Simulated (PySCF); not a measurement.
For rock-salt LiH, Hartree–Fock (GTH pseudopotentials, Gaussian basis; PySCF) gives:

```
Property                   Value
------------------  ------------
lattice constant a       4.101 Å
bulk modulus B0         33.1 GPa
cohesive energy     1.83 eV/atom
```

Question: What does MP2 in PySCF (GTH pseudopotentials, Gaussian basis) give for the same quantities?

Answer: 
- lattice constant a: 4.014 Å (drops by 2.1 %)
- bulk modulus: 37.7 GPa (increases by 14 %)
- cohesive energy: 2.39 eV/atom (rises by 0.56 eV/atom)

For comparison: lattice constant a 3.979 Å (measured, static lattice: zero-point anharmonic expansion removed; as tabulated in Mejia-Rodriguez and Trickey (2018), arXiv:1807.09216); bulk modulus 40.1 GPa (measured, 0 K value with the zero-point phonon effect removed; as tabulated in Mejia-Rodriguez and Trickey (2018), arXiv:1807.09216); cohesive energy 2.49 eV/atom (measured, static lattice: zero-point vibration energy added; as tabulated in Mejia-Rodriguez and Trickey (2018), arXiv:1807.09216).

Changes are worked out from the printed values.

Unless a cell is named, each level is at its own relaxed cell (Hartree–Fock 8.62, MP2 8.08 Å³/atom).
